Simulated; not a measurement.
# Data sheet: HgSe (DFT)

HgSe:
```
HgSe
1.0
    0.00000     3.08935     3.08935
    3.08935     0.00000     3.08935
    3.08935     3.08935     0.00000
Se Hg
1 1
Cartesian
  1.54467   1.54467   1.54467
  0.00000   0.00000   0.00000
```

Space group F-43m (No. 216), zinc blende; conventional cell a = 6.1787 Å, b = 6.1787 Å, c = 6.1787 Å, α = 90.00°, β = 90.00°, γ = 90.00°.

Method: HSE06 (plane waves, PAW). The cell and atoms are relaxed at this level. Other levels are named where they apply.

Cell and energy:

- Volume per atom = 29.48 Å³
- Density = 7.87 g/cm³

Electronic structure:

Electronic character: no gap, with almost no states at the Fermi level (zero-gap or semimetallic)

Mechanics:

- Bulk modulus (Birch–Murnaghan fit): 50.5 GPa
- Pressure derivative B′: 4.9

Charges:

- Bader charges = Se -0.46, Hg +0.46 e

Measured values beside these (the calculation is for a static lattice, so differences also hold thermal and zero-point effects unless the basis says static lattice):

| quantity | measured | HSE06 | basis and source |
|---|---|---|---|
| a (Å) | 6.085 | 6.179 | room temperature; 293 K; as given in arXiv:0908.2634 |
| B₀ (GPa) | 50.0 | 50.5 | temperature not stated; as given in Cormac Toher, Corey Oses, Jose J. Plata et al., Physical Review Materials (2017), arXiv:1611.05714 |

The HSE06 relaxation kept the symmetry of its start. The hybrid run found no gap, on a coarse k-mesh. Scalar-relativistic: spin–orbit coupling is off unless named, which matters more the heavier the elements.

Potentials: the later of the program's two PAW sets.
